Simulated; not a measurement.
# Be₂H₂ (singlet): wB97M-V, HSE06 over a scan of the distance Be1–Be2, cc-pVDZ

Aim: run Be₂H₂ (singlet) with these functionals over a scan of the distance Be1–Be2, and hold them against the top wave-function level at the same points.

The runs use an electronic-structure code, Gaussian basis; cc-pVDZ, all electrons in the functionals.

To be run: wB97M-V, HSE06, at 1.683 Å; 1.849 Å; 2.106 Å; 2.346 Å; 2.520 Å; 2.872 Å; 3.339 Å; 3.814 Å; 4.633 Å; 5.724 Å; 7.111 Å.

27 further runs of the same task are left out: 15 for a known fault of the program, 10 that didn't finish, 2 set aside as unsound or not needed.

## Step 1: The geometry

The geometry derives from a PBE0/def2-TZVP stationary point (not a proven minimum). One bond is set to the value named and the two fragments are kept rigid.

4 atoms, charge 0, spin multiplicity 1.

Atoms are counted from 1 here; the program's logs count them from 0.

Bond lengths: Be1–H3 1.348 Å, Be2–H4 1.348 Å.

Geometry (Å):

```csv
atom,x (Å),y (Å),z (Å)
Be1,0.00000,0.00000,1.05273
Be2,0.00000,0.00000,-1.05273
H3,0.00000,0.00000,2.40025
H4,0.00000,0.00000,-2.40025
```

No dispersion term is added; wB97M-V holds VV10 nonlocal correlation. HSE06 is the plane-wave form.

The geometry shown and the zero of energy belong to the point 2.106 Å. The yardstick, FCI, and other wave-function levels (R restricted, U unrestricted, valence and pair active spaces) come from earlier runs.

## Step 2: wB97M-V, 1.683 Å

in.yaml reads:

```yaml
crystal:
  periodic: [false, false, false]
  atoms:
    - {symbol: Be, position_ang: [0.000000, 0.000000, 0.841500]}
    - {symbol: Be, position_ang: [0.000000, 0.000000, -0.841500]}
    - {symbol: H, position_ang: [0.000000, 0.000000, 2.189018]}
    - {symbol: H, position_ang: [0.000000, 0.000000, -2.189018]}
basis:
  gaussian: {orbitals: cc-pVDZ}
hamiltonian: {xc: {name: wB97M-V}}
output: {forces: true, orbitals: {seedname: orbitals}}
```

Started as:

```sh
$ dft run in.yaml --threads 1 --pin off --events-out ev --progress --plain --max-ram 2393MiB
```

Log (excerpt; [...] marks lines left out):

```text
Functional definition: wB97M-V
  name "wB97M-V"
  cite "Mardirossian & Head-Gordon, J. Chem. Phys. 144, 214110 (2016) doi:10.1063/1.4952647"
  cite "Becke, J. Chem. Phys. 107, 8554 (1997) doi:10.1063/1.475007"
  cite "Vydrov & Van Voorhis, J. Chem. Phys. 133, 244103 (2010) doi:10.1063/1.3521275"
  # Of w^i u^j: cxij and so on, Table III.
[...]
  gx(w, u) = 1 - cx + cx01*u + cx10*w
  gss(w, u) = css00 + css04*u^4 + css10*w + css20*w^2 + css43*w^4*u^3
  gos(w, u) = cos00 + cos10*w + (cos20 + cos21*u)*w^2 + (cos60 + cos61*u)*w^6
[...]
      + integral(e_c_pw_mod_opposite_spin*gos(b97_w_opposite, b97_u_opposite)) + vv10(b, c)
344 factors; integrals over basis functions are off by at most 1.2e-3 eV
154 factors; integrals over basis functions are off by at most 2.3e-5 eV
[...]
mean field -831.31286157 eV, -30.5501841785 hartree, gradient 7.7e-5 eV, S^2 0.000000; 0 other end points of the search recorded, 0 dependent functions left out
[...]
reference -831.31290951 eV, -30.5501859405 hartree; 5, 5 occupied and 33, 33 virtual orbitals, 344 factors
Total energy: -831.31290951 eV, -30.5501859405 hartree
Atom 0 at     0.000000     0.000000     0.841500 Å, force     0.000000     0.000000     6.260813 eV/Å
Atom 1 at     0.000000     0.000000    -0.841500 Å, force     0.000000     0.000000    -6.260813 eV/Å
Atom 2 at     0.000000     0.000000     2.189018 Å, force    -0.000000     0.000000    -0.082590 eV/Å
Atom 3 at     0.000000     0.000000    -2.189018 Å, force     0.000000     0.000000     0.082590 eV/Å
Dipole moment:     0.000000    -0.000000    -0.000000 e Å
```

Wall time 1.9 s (1 thread of Arm Neoverse V1, shared host).

## Step 3: wB97M-V, 1.849 Å

in.yaml reads:

```yaml
crystal:
  periodic: [false, false, false]
  atoms:
    - {symbol: Be, position_ang: [0.000000, 0.000000, 0.924500]}
    - {symbol: Be, position_ang: [0.000000, 0.000000, -0.924500]}
    - {symbol: H, position_ang: [0.000000, 0.000000, 2.272018]}
    - {symbol: H, position_ang: [0.000000, 0.000000, -2.272018]}
basis:
  gaussian: {orbitals: cc-pVDZ}
hamiltonian: {xc: {name: wB97M-V}}
output: {orbitals: {seedname: orbitals}}
```

Launched as before.

Log (excerpt; [...] marks lines left out):

```text
Functional definition: wB97M-V
  name "wB97M-V"
  cite "Mardirossian & Head-Gordon, J. Chem. Phys. 144, 214110 (2016) doi:10.1063/1.4952647"
  cite "Becke, J. Chem. Phys. 107, 8554 (1997) doi:10.1063/1.475007"
  cite "Vydrov & Van Voorhis, J. Chem. Phys. 133, 244103 (2010) doi:10.1063/1.3521275"
  # Of w^i u^j: cxij and so on, Table III.
[...]
  gx(w, u) = 1 - cx + cx01*u + cx10*w
  gss(w, u) = css00 + css04*u^4 + css10*w + css20*w^2 + css43*w^4*u^3
  gos(w, u) = cos00 + cos10*w + (cos20 + cos21*u)*w^2 + (cos60 + cos61*u)*w^6
[...]
      + integral(e_c_pw_mod_opposite_spin*gos(b97_w_opposite, b97_u_opposite)) + vv10(b, c)
392 factors; their error is unknown
154 factors; integrals over basis functions are off by at most 2.3e-5 eV
[...]
mean field -832.02071987 eV, -30.5761974912 hartree, gradient 1.1e-5 eV, S^2 0.000000; 0 other end points of the search recorded, 0 dependent functions left out
reference -832.02076823 eV, -30.5761992684 hartree; 5, 5 occupied and 33, 33 virtual orbitals, 392 factors
Total energy: -832.02076823 eV, -30.5761992684 hartree
```

It took 1.8 s on 1 thread of Arm Neoverse V1, shared host.

## Step 4: wB97M-V, 2.106 Å

in.yaml reads:

```yaml
crystal:
  periodic: [false, false, false]
  atoms:
    - {symbol: Be, position_ang: [0.000000, 0.000000, 1.052730]}
    - {symbol: Be, position_ang: [0.000000, 0.000000, -1.052730]}
    - {symbol: H, position_ang: [0.000000, 0.000000, 2.400248]}
    - {symbol: H, position_ang: [0.000000, 0.000000, -2.400248]}
basis:
  gaussian: {orbitals: cc-pVDZ}
hamiltonian: {xc: {name: wB97M-V}}
output: {forces: true, orbitals: {seedname: orbitals}}
```

The command is unchanged.

Log (excerpt; [...] marks lines left out):

```text
Functional definition: wB97M-V
  name "wB97M-V"
  cite "Mardirossian & Head-Gordon, J. Chem. Phys. 144, 214110 (2016) doi:10.1063/1.4952647"
  cite "Becke, J. Chem. Phys. 107, 8554 (1997) doi:10.1063/1.475007"
  cite "Vydrov & Van Voorhis, J. Chem. Phys. 133, 244103 (2010) doi:10.1063/1.3521275"
  # Of w^i u^j: cxij and so on, Table III.
[...]
  gx(w, u) = 1 - cx + cx01*u + cx10*w
  gss(w, u) = css00 + css04*u^4 + css10*w + css20*w^2 + css43*w^4*u^3
  gos(w, u) = cos00 + cos10*w + (cos20 + cos21*u)*w^2 + (cos60 + cos61*u)*w^6
[...]
      + integral(e_c_pw_mod_opposite_spin*gos(b97_w_opposite, b97_u_opposite)) + vv10(b, c)
344 factors; integrals over basis functions are off by at most 1.4e-3 eV
154 factors; integrals over basis functions are off by at most 2.4e-5 eV
[...]
mean field -832.27780426 eV, -30.5856451685 hartree, gradient 5.1e-5 eV, S^2 0.000000; 0 other end points of the search recorded, 0 dependent functions left out
[...]
reference -832.27785314 eV, -30.5856469646 hartree; 5, 5 occupied and 33, 33 virtual orbitals, 344 factors
Total energy: -832.27785314 eV, -30.5856469646 hartree
Atom 0 at     0.000000     0.000000     1.052730 Å, force    -0.000000    -0.000000    -0.161236 eV/Å
Atom 1 at     0.000000     0.000000    -1.052730 Å, force     0.000000    -0.000000     0.161236 eV/Å
Atom 2 at     0.000000     0.000000     2.400248 Å, force    -0.000000     0.000000    -0.087451 eV/Å
Atom 3 at     0.000000     0.000000    -2.400248 Å, force    -0.000000     0.000000     0.087451 eV/Å
Dipole moment:     0.000000     0.000000     0.000000 e Å
```

It took 2.3 s on 1 thread of Arm Neoverse V1, shared host.

## Step 5: wB97M-V, 2.346 Å

in.yaml reads:

```yaml
crystal:
  periodic: [false, false, false]
  atoms:
    - {symbol: Be, position_ang: [0.000000, 0.000000, 1.173000]}
    - {symbol: Be, position_ang: [0.000000, 0.000000, -1.173000]}
    - {symbol: H, position_ang: [0.000000, 0.000000, 2.520518]}
    - {symbol: H, position_ang: [0.000000, 0.000000, -2.520518]}
basis:
  gaussian: {orbitals: cc-pVDZ}
hamiltonian: {xc: {name: wB97M-V}}
output: {forces: true, orbitals: {seedname: orbitals}}
```

Launched as before.

Log (excerpt; [...] marks lines left out):

```text
Functional definition: wB97M-V
  name "wB97M-V"
  cite "Mardirossian & Head-Gordon, J. Chem. Phys. 144, 214110 (2016) doi:10.1063/1.4952647"
  cite "Becke, J. Chem. Phys. 107, 8554 (1997) doi:10.1063/1.475007"
  cite "Vydrov & Van Voorhis, J. Chem. Phys. 133, 244103 (2010) doi:10.1063/1.3521275"
  # Of w^i u^j: cxij and so on, Table III.
[...]
  gx(w, u) = 1 - cx + cx01*u + cx10*w
  gss(w, u) = css00 + css04*u^4 + css10*w + css20*w^2 + css43*w^4*u^3
  gos(w, u) = cos00 + cos10*w + (cos20 + cos21*u)*w^2 + (cos60 + cos61*u)*w^6
[...]
      + integral(e_c_pw_mod_opposite_spin*gos(b97_w_opposite, b97_u_opposite)) + vv10(b, c)
348 factors; integrals over basis functions are off by at most 7.5e-4 eV
154 factors; integrals over basis functions are off by at most 2.4e-5 eV
[...]
mean field -832.05562822 eV, -30.5774803496 hartree, gradient 6.4e-5 eV, S^2 0.000000; 0 other end points of the search recorded, 0 dependent functions left out
[...]
reference -832.05567748 eV, -30.5774821599 hartree; 5, 5 occupied and 33, 33 virtual orbitals, 348 factors
Total energy: -832.05567748 eV, -30.5774821599 hartree
Atom 0 at     0.000000     0.000000     1.173000 Å, force     0.000000    -0.000000    -1.351214 eV/Å
Atom 1 at     0.000000     0.000000    -1.173000 Å, force     0.000000    -0.000000     1.351214 eV/Å
Atom 2 at     0.000000     0.000000     2.520518 Å, force     0.000000     0.000000    -0.082136 eV/Å
Atom 3 at     0.000000     0.000000    -2.520518 Å, force     0.000000    -0.000000     0.082136 eV/Å
Dipole moment:     0.000000    -0.000000     0.000000 e Å
```

Wall time 2.3 s (1 thread of Arm Neoverse V1, shared host).

From 2.106 Å: +21.4 kJ/mol.

## Step 6: wB97M-V, 2.520 Å

in.yaml reads:

```yaml
crystal:
  periodic: [false, false, false]
  atoms:
    - {symbol: Be, position_ang: [0.000000, 0.000000, 1.260000]}
    - {symbol: Be, position_ang: [0.000000, 0.000000, -1.260000]}
    - {symbol: H, position_ang: [0.000000, 0.000000, 2.607518]}
    - {symbol: H, position_ang: [0.000000, 0.000000, -2.607518]}
basis:
  gaussian: {orbitals: cc-pVDZ}
hamiltonian: {xc: {name: wB97M-V}}
output: {forces: true, orbitals: {seedname: orbitals}}
```

The command is unchanged.

Log (excerpt; [...] marks lines left out):

```text
Functional definition: wB97M-V
  name "wB97M-V"
  cite "Mardirossian & Head-Gordon, J. Chem. Phys. 144, 214110 (2016) doi:10.1063/1.4952647"
  cite "Becke, J. Chem. Phys. 107, 8554 (1997) doi:10.1063/1.475007"
  cite "Vydrov & Van Voorhis, J. Chem. Phys. 133, 244103 (2010) doi:10.1063/1.3521275"
  # Of w^i u^j: cxij and so on, Table III.
[...]
  gx(w, u) = 1 - cx + cx01*u + cx10*w
  gss(w, u) = css00 + css04*u^4 + css10*w + css20*w^2 + css43*w^4*u^3
  gos(w, u) = cos00 + cos10*w + (cos20 + cos21*u)*w^2 + (cos60 + cos61*u)*w^6
[...]
      + integral(e_c_pw_mod_opposite_spin*gos(b97_w_opposite, b97_u_opposite)) + vv10(b, c)
348 factors; integrals over basis functions are off by at most 6.6e-4 eV
154 factors; integrals over basis functions are off by at most 2.6e-5 eV
[...]
mean field -831.76869984 eV, -30.5669359261 hartree, gradient 8.0e-5 eV, S^2 0.000000; 0 other end points of the search recorded, 0 dependent functions left out
[...]
reference -831.76874935 eV, -30.5669377456 hartree; 5, 5 occupied and 33, 33 virtual orbitals, 348 factors
Total energy: -831.76874935 eV, -30.5669377456 hartree
Atom 0 at     0.000000     0.000000     1.260000 Å, force     0.000000     0.000000    -1.740921 eV/Å
Atom 1 at     0.000000     0.000000    -1.260000 Å, force    -0.000000    -0.000000     1.740921 eV/Å
Atom 2 at     0.000000     0.000000     2.607518 Å, force    -0.000000     0.000000    -0.076779 eV/Å
Atom 3 at     0.000000     0.000000    -2.607518 Å, force    -0.000000     0.000000     0.076779 eV/Å
Dipole moment:    -0.000000    -0.000000    -0.000000 e Å
```

It took 2.3 s on 1 thread of Arm Neoverse V1, shared host.

From 2.106 Å: +49.1 kJ/mol.

## Step 7: wB97M-V, 2.872 Å

in.yaml reads:

```yaml
crystal:
  periodic: [false, false, false]
  atoms:
    - {symbol: Be, position_ang: [0.000000, 0.000000, 1.436000]}
    - {symbol: Be, position_ang: [0.000000, 0.000000, -1.436000]}
    - {symbol: H, position_ang: [0.000000, 0.000000, 2.783518]}
    - {symbol: H, position_ang: [0.000000, 0.000000, -2.783518]}
basis:
  gaussian: {orbitals: cc-pVDZ}
hamiltonian: {xc: {name: wB97M-V}}
output: {orbitals: {seedname: orbitals}}
```

Same command.

Log (excerpt; [...] marks lines left out):

```text
Functional definition: wB97M-V
  name "wB97M-V"
  cite "Mardirossian & Head-Gordon, J. Chem. Phys. 144, 214110 (2016) doi:10.1063/1.4952647"
  cite "Becke, J. Chem. Phys. 107, 8554 (1997) doi:10.1063/1.475007"
  cite "Vydrov & Van Voorhis, J. Chem. Phys. 133, 244103 (2010) doi:10.1063/1.3521275"
  # Of w^i u^j: cxij and so on, Table III.
[...]
  gx(w, u) = 1 - cx + cx01*u + cx10*w
  gss(w, u) = css00 + css04*u^4 + css10*w + css20*w^2 + css43*w^4*u^3
  gos(w, u) = cos00 + cos10*w + (cos20 + cos21*u)*w^2 + (cos60 + cos61*u)*w^6
[...]
      + integral(e_c_pw_mod_opposite_spin*gos(b97_w_opposite, b97_u_opposite)) + vv10(b, c)
392 factors; their error is unknown
154 factors; integrals over basis functions are off by at most 2.4e-5 eV
[...]
mean field -831.07983693 eV, -30.5416206809 hartree, gradient 8.2e-5 eV, S^2 0.000000; 0 other end points of the search recorded, 0 dependent functions left out
reference -831.07988693 eV, -30.5416225186 hartree; 5, 5 occupied and 33, 33 virtual orbitals, 392 factors
Total energy: -831.07988693 eV, -30.5416225186 hartree
```

It took 1.9 s on 1 thread of Arm Neoverse V1, shared host.

From 2.106 Å: +115.6 kJ/mol.

## Step 8: wB97M-V, 3.339 Å

in.yaml reads:

```yaml
crystal:
  periodic: [false, false, false]
  atoms:
    - {symbol: Be, position_ang: [0.000000, 0.000000, 1.669500]}
    - {symbol: Be, position_ang: [0.000000, 0.000000, -1.669500]}
    - {symbol: H, position_ang: [0.000000, 0.000000, 3.017018]}
    - {symbol: H, position_ang: [0.000000, 0.000000, -3.017018]}
basis:
  gaussian: {orbitals: cc-pVDZ}
magnetization: {spin_polarized: true, initial_magnetization: 0}
hamiltonian: {xc: {name: wB97M-V}}
output: {orbitals: {seedname: orbitals}}
```

The command is unchanged.

Log (excerpt; [...] marks lines left out):

```text
Functional definition: wB97M-V
  name "wB97M-V"
  cite "Mardirossian & Head-Gordon, J. Chem. Phys. 144, 214110 (2016) doi:10.1063/1.4952647"
  cite "Becke, J. Chem. Phys. 107, 8554 (1997) doi:10.1063/1.475007"
  cite "Vydrov & Van Voorhis, J. Chem. Phys. 133, 244103 (2010) doi:10.1063/1.3521275"
  # Of w^i u^j: cxij and so on, Table III.
[...]
  gx(w, u) = 1 - cx + cx01*u + cx10*w
  gss(w, u) = css00 + css04*u^4 + css10*w + css20*w^2 + css43*w^4*u^3
  gos(w, u) = cos00 + cos10*w + (cos20 + cos21*u)*w^2 + (cos60 + cos61*u)*w^6
[...]
      + integral(e_c_pw_mod_opposite_spin*gos(b97_w_opposite, b97_u_opposite)) + vv10(b, c)
392 factors; their error is unknown
154 factors; integrals over basis functions are off by at most 2.4e-5 eV
[...]
mean field -830.18238755 eV, -30.5086400246 hartree, gradient 1.1e-5 eV, S^2 0.000000; 1 other end points of the search recorded, 0 dependent functions left out
reference -830.18243800 eV, -30.5086418788 hartree; 5, 5 occupied and 33, 33 virtual orbitals, 392 factors
Total energy: -830.18243800 eV, -30.5086418788 hartree
```

Wall time 6 s (1 thread of Arm Neoverse V1, shared host).

From the report: ⟨S²⟩ of the determinant 0.000 (pure singlet: 0.00).

From 2.106 Å: +202.2 kJ/mol.

## Step 9: wB97M-V, 3.814 Å

in.yaml reads:

```yaml
crystal:
  periodic: [false, false, false]
  atoms:
    - {symbol: Be, position_ang: [0.000000, 0.000000, 1.907000]}
    - {symbol: Be, position_ang: [0.000000, 0.000000, -1.907000]}
    - {symbol: H, position_ang: [0.000000, 0.000000, 3.254518]}
    - {symbol: H, position_ang: [0.000000, 0.000000, -3.254518]}
basis:
  gaussian: {orbitals: cc-pVDZ}
magnetization: {spin_polarized: true, initial_magnetization: 0}
hamiltonian: {xc: {name: wB97M-V}}
output: {forces: true, orbitals: {seedname: orbitals}}
```

Launched as before.

Log (excerpt; [...] marks lines left out):

```text
Functional definition: wB97M-V
  name "wB97M-V"
  cite "Mardirossian & Head-Gordon, J. Chem. Phys. 144, 214110 (2016) doi:10.1063/1.4952647"
  cite "Becke, J. Chem. Phys. 107, 8554 (1997) doi:10.1063/1.475007"
  cite "Vydrov & Van Voorhis, J. Chem. Phys. 133, 244103 (2010) doi:10.1063/1.3521275"
  # Of w^i u^j: cxij and so on, Table III.
[...]
  gx(w, u) = 1 - cx + cx01*u + cx10*w
  gss(w, u) = css00 + css04*u^4 + css10*w + css20*w^2 + css43*w^4*u^3
  gos(w, u) = cos00 + cos10*w + (cos20 + cos21*u)*w^2 + (cos60 + cos61*u)*w^6
[...]
      + integral(e_c_pw_mod_opposite_spin*gos(b97_w_opposite, b97_u_opposite)) + vv10(b, c)
348 factors; integrals over basis functions are off by at most 8.7e-4 eV
154 factors; integrals over basis functions are off by at most 4.1e-5 eV
[...]
mean field -829.44400884 eV, -30.4815051076 hartree, gradient 2.7e-5 eV, S^2 0.285159; 4 other end points of the search recorded, 0 dependent functions left out
[...]
reference -829.44406057 eV, -30.4815070084 hartree; 5, 5 occupied and 33, 33 virtual orbitals, 348 factors
Total energy: -829.44406057 eV, -30.4815070084 hartree
Atom 0 at     0.000000     0.000000     1.907000 Å, force     0.000000    -0.000000    -1.152973 eV/Å
Atom 1 at     0.000000     0.000000    -1.907000 Å, force    -0.000000     0.000000     1.152973 eV/Å
Atom 2 at     0.000000     0.000000     3.254518 Å, force    -0.000000    -0.000000    -0.005629 eV/Å
Atom 3 at     0.000000     0.000000    -3.254518 Å, force     0.000000    -0.000000     0.005629 eV/Å
Dipole moment:    -0.000000    -0.000000     0.000000 e Å
```

Wall time 7 s (1 thread of Arm Neoverse V1, shared host).

From the report: ⟨S²⟩ of the determinant 0.285 (pure singlet: 0.00).

From 2.106 Å: +273.4 kJ/mol.

## Step 10: wB97M-V, 4.633 Å

in.yaml reads:

```yaml
crystal:
  periodic: [false, false, false]
  atoms:
    - {symbol: Be, position_ang: [0.000000, 0.000000, 2.316500]}
    - {symbol: Be, position_ang: [0.000000, 0.000000, -2.316500]}
    - {symbol: H, position_ang: [0.000000, 0.000000, 3.664018]}
    - {symbol: H, position_ang: [0.000000, 0.000000, -3.664018]}
basis:
  gaussian: {orbitals: cc-pVDZ}
magnetization: {spin_polarized: true, initial_magnetization: 0}
hamiltonian: {xc: {name: wB97M-V}}
output: {orbitals: {seedname: orbitals}}
```

The command is unchanged.

Log (excerpt; [...] marks lines left out):

```text
Functional definition: wB97M-V
  name "wB97M-V"
  cite "Mardirossian & Head-Gordon, J. Chem. Phys. 144, 214110 (2016) doi:10.1063/1.4952647"
  cite "Becke, J. Chem. Phys. 107, 8554 (1997) doi:10.1063/1.475007"
  cite "Vydrov & Van Voorhis, J. Chem. Phys. 133, 244103 (2010) doi:10.1063/1.3521275"
  # Of w^i u^j: cxij and so on, Table III.
[...]
  gx(w, u) = 1 - cx + cx01*u + cx10*w
  gss(w, u) = css00 + css04*u^4 + css10*w + css20*w^2 + css43*w^4*u^3
  gos(w, u) = cos00 + cos10*w + (cos20 + cos21*u)*w^2 + (cos60 + cos61*u)*w^6
[...]
      + integral(e_c_pw_mod_opposite_spin*gos(b97_w_opposite, b97_u_opposite)) + vv10(b, c)
392 factors; their error is unknown
154 factors; integrals over basis functions are off by at most 3.8e-5 eV
[...]
mean field -828.97095284 eV, -30.4641206203 hartree, gradient 1.9e-5 eV, S^2 0.864132; 3 other end points of the search recorded, 0 dependent functions left out
reference -828.97100667 eV, -30.4641225983 hartree; 5, 5 occupied and 33, 33 virtual orbitals, 392 factors
Total energy: -828.97100667 eV, -30.4641225983 hartree
```

Wall time 6 s (1 thread of Arm Neoverse V1, shared host).

From the report: ⟨S²⟩ of the determinant 0.864 (pure singlet: 0.00). The determinant is far from a pure spin state, so its energy mixes those of several spin states (harmless only where they are near-degenerate, as at dissociation).

From 2.106 Å: +319.1 kJ/mol.

## Step 11: wB97M-V, 5.724 Å

in.yaml reads:

```yaml
crystal:
  periodic: [false, false, false]
  atoms:
    - {symbol: Be, position_ang: [0.000000, 0.000000, 2.862000]}
    - {symbol: Be, position_ang: [0.000000, 0.000000, -2.862000]}
    - {symbol: H, position_ang: [0.000000, 0.000000, 4.209518]}
    - {symbol: H, position_ang: [0.000000, 0.000000, -4.209518]}
basis:
  gaussian: {orbitals: cc-pVDZ}
magnetization: {spin_polarized: true, initial_magnetization: 0}
hamiltonian: {xc: {name: wB97M-V}}
output: {orbitals: {seedname: orbitals}}
```

The command is unchanged.

Log (excerpt; [...] marks lines left out):

```text
Functional definition: wB97M-V
  name "wB97M-V"
  cite "Mardirossian & Head-Gordon, J. Chem. Phys. 144, 214110 (2016) doi:10.1063/1.4952647"
  cite "Becke, J. Chem. Phys. 107, 8554 (1997) doi:10.1063/1.475007"
  cite "Vydrov & Van Voorhis, J. Chem. Phys. 133, 244103 (2010) doi:10.1063/1.3521275"
  # Of w^i u^j: cxij and so on, Table III.
[...]
  gx(w, u) = 1 - cx + cx01*u + cx10*w
  gss(w, u) = css00 + css04*u^4 + css10*w + css20*w^2 + css43*w^4*u^3
  gos(w, u) = cos00 + cos10*w + (cos20 + cos21*u)*w^2 + (cos60 + cos61*u)*w^6
[...]
      + integral(e_c_pw_mod_opposite_spin*gos(b97_w_opposite, b97_u_opposite)) + vv10(b, c)
392 factors; their error is unknown
154 factors; integrals over basis functions are off by at most 2.9e-5 eV
[...]
mean field -828.89209408 eV, -30.4612226144 hartree, gradient 2.7e-5 eV, S^2 0.990703; 3 other end points of the search recorded, 0 dependent functions left out
reference -828.89215028 eV, -30.4612246794 hartree; 5, 5 occupied and 33, 33 virtual orbitals, 392 factors
Total energy: -828.89215028 eV, -30.4612246794 hartree
```

Run time: 6.5 s. Hardware: 1 thread of Arm Neoverse V1, shared host.

From the report: ⟨S²⟩ of the determinant 0.991 (pure singlet: 0.00). The determinant is far from a pure spin state, so its energy mixes those of several spin states (harmless only where they are near-degenerate, as at dissociation).

From 2.106 Å: +326.7 kJ/mol.

(Part 1 of 2 ends here.)
